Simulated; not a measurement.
# CH₃+ (singlet): correlated methods under varied settings at scale of all distances = 1.315, part 2 of 2

Gaussian basis; the settings change from run to run. The steps go on from the part before.

### 7 CCSDT(Q) on RHF/def2-SVP

in.yaml

```yaml
crystal:
  periodic: [false, false, false]
  atoms:
    - {symbol: C, position_ang: [0.000000, 0.000000, 0.000000]}
    - {symbol: H, position_ang: [1.437495, 0.018275, -0.000307]}
    - {symbol: H, position_ang: [-0.734575, 1.235764, -0.003685]}
    - {symbol: H, position_ang: [-0.702920, -1.254039, 0.003992]}
basis:
  gaussian: {orbitals: def2-SVP}
total_charge: 1
magnetization: {spin_polarized: false}
correlation: {method: ccsdt_q, electrons: valence}
output: {forces: true}
```

Started as:

```sh
$ dft run in.yaml --threads 1 --pin off --events-out ev --progress --plain --max-ram 2393MiB
```

What it wrote, cut to the lines that bear on the results:

```text
Functional definition: HF
  name "HF"
  cite "Fock, Z. Phys. 61, 126 (1930) doi:10.1007/BF01340294"
  parent pbe
[...]
521 factors; integrals over basis functions are off by at most 2.4e-7 eV
[...]
mean field -1062.83115265 eV, -39.0583244470 hartree, gradient 7.2e-6 eV, S^2 0.000000; 0 other end points of the search recorded, 0 dependent functions left out
1 core orbitals not correlated: weight in the atoms' cores, before any rotation towards them, 1.000 or more for the frozen orbitals, at most 0.000 for the correlated occupied ones
reference -1062.83115265 eV, -39.0583244470 hartree; 3, 3 occupied and 25, 25 virtual orbitals, 521 factors
second order -3.30487817 eV of doubles, -0.00000000 eV of singles
cycle   1  -3.81151686 eV  change   -5.1e-1 eV  update   6.0e-2
[...]
cycle  12  -4.18320074 eV  change    5.7e-8 eV  update   2.1e-7
perturbative correction -0.00481920 eV, -0.0001771023 hartree
[...]
Total energy: -1067.01917258 eV, -39.2122313409 hartree
Atom 0 at     0.000000     0.000000     0.000000 Å, force     0.000000    -0.000000     0.000000 eV/Å
Atom 1 at     1.437495     0.018275    -0.000307 Å, force    -4.812324    -0.061180     0.001028 eV/Å
Atom 2 at    -0.734575     1.235764    -0.003685 Å, force     2.459148    -4.136986     0.012336 eV/Å
Atom 3 at    -0.702920    -1.254039     0.003992 Å, force     2.353176     4.198166    -0.013364 eV/Å
Dipole moment:    -0.000000    -0.000000     0.000000 e Å
```

Wall time 5 s (1 thread of Arm Neoverse V1, shared host).

From the report: correlation -4.1880 eV; T1 0.011; largest double amplitude 0.08.

### 8 BCCD(T)/def2-TZVP

in.yaml, as its differences from that of step 7:

```diff
@@ -8,6 +8,6 @@
 basis:
-  gaussian: {orbitals: def2-SVP}
+  gaussian: {orbitals: def2-TZVP, fitting: {mean_field: def2-universal-jkfit}}
 total_charge: 1
-magnetization: {spin_polarized: false}
-correlation: {method: ccsdt_q, electrons: valence}
-output: {forces: true}
+magnetization: {spin_polarized: true, initial_magnetization: 0}
+hamiltonian: {xc: {name: B3LYP}}
+correlation: {method: bccd_t, electrons: all}
```

Same command.

What it wrote, cut to the lines that bear on the results:

```text
Functional definition: B3LYP
  name "B3LYP"
  cite "Stephens, Devlin, Chabalowski & Frisch, J. Phys. Chem. 98, 11623 (1994) doi:10.1021/j100096a001"
  cite "Becke, Phys. Rev. A 38, 3098 (1988) doi:10.1103/PhysRevA.38.3098"
  cite "Lee, Yang & Parr, Phys. Rev. B 37, 785 (1988) doi:10.1103/PhysRevB.37.785"
  cite "Vosko, Wilk & Nusair, Can. J. Phys. 58, 1200 (1980) doi:10.1139/p80-159"
[...]
129 factors; integrals over basis functions are off by at most 8.6e-1 eV
[...]
mean field -1071.36160002 eV, -39.3718126059 hartree, gradient 6.3e-6 eV, S^2 0.000000; 0 other end points of the search recorded, 0 dependent functions left out
reference -1063.76732300 eV, -39.0927280729 hartree; 4, 4 occupied and 45, 45 virtual orbitals, 129 factors
second order -4.42384232 eV of doubles, -0.20119087 eV of singles
cycle   1  -5.03599241 eV  change   -4.2e-1 eV  update   5.8e-2
[...]
cycle   9  -5.27986911 eV  change    3.7e-6 eV  update   2.4e-6
perturbative correction -0.14568820 eV, -0.0053539425 hartree
Total energy: -1069.19288031 eV, -39.2921136264 hartree
```

Run time: 1.4 s. Hardware: 1 thread of Arm Neoverse V1, shared host.

From the report: ⟨S²⟩ of the determinant 0.000 (pure singlet: 0.00); correlation -5.4256 eV; largest double amplitude 0.07.

### 9 CCSD on UHF/cc-pVDZ

in.yaml, as its differences from that of step 8:

```diff
@@ -8,6 +8,5 @@
 basis:
-  gaussian: {orbitals: def2-TZVP, fitting: {mean_field: def2-universal-jkfit}}
+  gaussian: {orbitals: cc-pVDZ}
 total_charge: 1
 magnetization: {spin_polarized: true, initial_magnetization: 0}
-hamiltonian: {xc: {name: B3LYP}}
-correlation: {method: bccd_t, electrons: all}
+correlation: {method: ccsd, electrons: outside_noble_gas, diis_vectors: 4}
```

The command is unchanged.

What it wrote, cut to the lines that bear on the results:

```text
Functional definition: HF
  name "HF"
  cite "Fock, Z. Phys. 61, 126 (1930) doi:10.1007/BF01340294"
  parent pbe
[...]
265 factors; integrals over basis functions are off by at most 1.2e-3 eV
[...]
mean field -1063.79929839 eV, -39.0939031469 hartree, gradient 1.2e-6 eV, S^2 0.000000; 2 other end points of the search recorded, 0 dependent functions left out
determinant -1063.79929839 eV, -39.0939031469 hartree, with singles and doubles -1067.94274698 eV, -39.2461720739 hartree
determinant -1060.84077426 eV, -38.9851793904 hartree, with singles and doubles -1064.23519581 eV, -39.1099220816 hartree
determinant -1060.79501356 eV, -38.9834977155 hartree, with singles and doubles -1064.23558051 eV, -39.1099362188 hartree
1 core orbitals not correlated: weight in the atoms' cores, before any rotation towards them, 1.000 or more for the frozen orbitals, at most 0.000 for the correlated occupied ones
reference -1063.79929839 eV, -39.0939031469 hartree; 3, 3 occupied and 25, 25 virtual orbitals, 265 factors
second order -3.34582444 eV of doubles, -0.00000000 eV of singles
cycle   1  -4.14351313 eV  change   -6.5e-5 eV  update   1.1e-4
[...]
cycle   4  -4.14354842 eV  change    2.4e-6 eV  update   3.0e-6
Total energy: -1067.94284682 eV, -39.2461757428 hartree
```

Run time: 0.48 s. Hardware: 1 thread of Arm Neoverse V1, shared host.

From the report: ⟨S²⟩ of the determinant 0.000 (pure singlet: 0.00); correlation -4.1435 eV; T1 0.009; largest double amplitude 0.07.

### 10 CCSDT on UHF/def2-TZVP

in.yaml, as its differences from that of step 9:

```diff
@@ -8,5 +8,5 @@
 basis:
-  gaussian: {orbitals: cc-pVDZ}
+  gaussian: {orbitals: def2-TZVP, point_charges: [{charge: 0.50, position_ang: [4.352, -0.062, -0.894]}]}
 total_charge: 1
 magnetization: {spin_polarized: true, initial_magnetization: 0}
-correlation: {method: ccsd, electrons: outside_noble_gas, diis_vectors: 4}
+correlation: {method: ccsdt, electrons: valence}
```

Same command.

What it wrote, cut to the lines that bear on the results:

```text
Functional definition: HF
  name "HF"
  cite "Fock, Z. Phys. 61, 126 (1930) doi:10.1007/BF01340294"
  parent pbe
[...]
697 factors; integrals over basis functions are off by at most 2.0e-7 eV
[...]
mean field -1062.31972470 eV, -39.0395298165 hartree, gradient 2.6e-6 eV, S^2 0.000000; 1 other end points of the search recorded, 0 dependent functions left out
determinant -1062.31972470 eV, -39.0395298165 hartree, with singles and doubles -1066.99562395 eV, -39.2113659447 hartree
determinant -1059.44747729 eV, -38.9339766713 hartree, with singles and doubles -1063.32283914 eV, -39.0763935921 hartree
1 core orbitals not correlated: weight in the atoms' cores, before any rotation towards them, 1.000 or more for the frozen orbitals, at most 0.000 for the correlated occupied ones
reference -1062.31972470 eV, -39.0395298165 hartree; 3, 3 occupied and 45, 45 virtual orbitals, 697 factors
second order -3.82943423 eV of doubles, -0.00000000 eV of singles
cycle   1  -4.32659079 eV  change   -5.0e-1 eV  update   6.3e-2
[...]
cycle  13  -4.74424668 eV  change   -5.1e-7 eV  update   4.7e-7
Total energy: -1067.06397138 eV, -39.2138776662 hartree
```

Wall time 15 s (1 thread of Arm Neoverse V1, shared host); peak memory 0.28 GiB.

From the report: ⟨S²⟩ of the determinant 0.000 (pure singlet: 0.00); correlation -4.7442 eV; T1 0.009; largest double amplitude 0.07.

### 11 The runs in one table

Where basis and cores are those of an earlier FCI/cc-pVDZ run (-1068.0643 eV), and the state is the same kind, the miss against it is given.

```csv
level,correlated,functions,energy (eV),from FCI (meV),time
MP2 on UHF/cc-pVDZ,outside noble gas,29,-1067.1451,919.2,0.12 s
MP2 on RHF/cc-pVDZ,outside noble gas,29,-1067.1451,919.2,0.15 s
"MRCISD+Q(2,6)/cc-pVDZ",outside noble gas,29,-1068.0865,-22.2,1.2 s
CCSDT on RHF/cc-pVDZ,outside noble gas,29,-1068.0580,6.3,3.3 s
"MRCISD+Q(6,7)/def2-mTZVP (excited root 1 of an average)",outside noble gas,28,-1063.7320,,7 s
CCSDT(Q) on RHF/def2-SVP,valence,29,-1067.0192,,5 s
BCCD(T)/def2-TZVP (on B3LYP orbitals),all,49,-1069.1929,,1.4 s
CCSD on UHF/cc-pVDZ,outside noble gas,29,-1067.9428,121.5,0.48 s
CCSDT on UHF/def2-TZVP (beside a point charge),valence,49,-1067.0640,,15 s
```

### 12 Results

The summary covers parts 1 to 2.

| quantity | value |
| --- | --- |
| runs | 9 |
| quickest | MP2 on UHF/cc-pVDZ, 0.12 s |
| slowest | CCSDT on UHF/def2-TZVP (beside a point charge), 15 s |

**Reading.** Total energies in different bases, with other cores or another treatment of relativity can't be set against each other. CCSDT on UHF/def2-TZVP (beside a point charge) took 125 times as long as MP2 on UHF/cc-pVDZ; the jobs differ in more than the method. Among the correlated runs with a miss given, it spans -22 to +919 meV.
